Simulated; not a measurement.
With DFT-PBE+D3(BJ) with PAW potentials, Mg in the hcp (Mg type) structure (P6_3/mmc) relaxes to a = 3.151 Å, c = 5.048 Å. Mg has 12 nearest neighbours from 3.11 Å (anticuboctahedral).

Electronic character: metallic (no gap).

The bulk modulus is 39.8 GPa. The relaxed-ion elastic constants in GPa are C11 = 68.9, C12 = 27.9, C13 = 22.0, C33 = 79.2, C44 = 21.7. The elastic constants imply a Debye temperature near 411 K.

Measured, for comparison: V (Å³/atom) 22.65 [static lattice; 0 K; as given in K. Lejaeghere, V. Van Speybroeck, G. Van Oost et al., Critical reviews in solid state and materials sciences (2013), arXiv:1204.2733] against 21.70; B₀ (GPa) 38.6 [static lattice; 0 K; as given in K. Lejaeghere, V. Van Speybroeck, G. Van Oost et al., Critical reviews in solid state and materials sciences (2013), arXiv:1204.2733] against 39.8; C11 (GPa) 63.5 [0 K or low temperature; 0 K; as given in arXiv:2305.03577] against 68.9. The calculation is for a static lattice.

The PBE+D3(BJ) relaxation kept the symmetry of its start. The pairwise dispersion correction was not fitted to metals. As this level gives no gap, shear constants depend on the k-mesh and smearing (Fermi–Dirac, 0.1 eV here). Axis ratios of metals converge slowly with the k-mesh, so a and c are less sure than the volume. On the denser mesh and wider smearing of the elastic run this cell carries a stress of 0.5 GPa.

Potentials: the earlier of the program's two PAW sets.
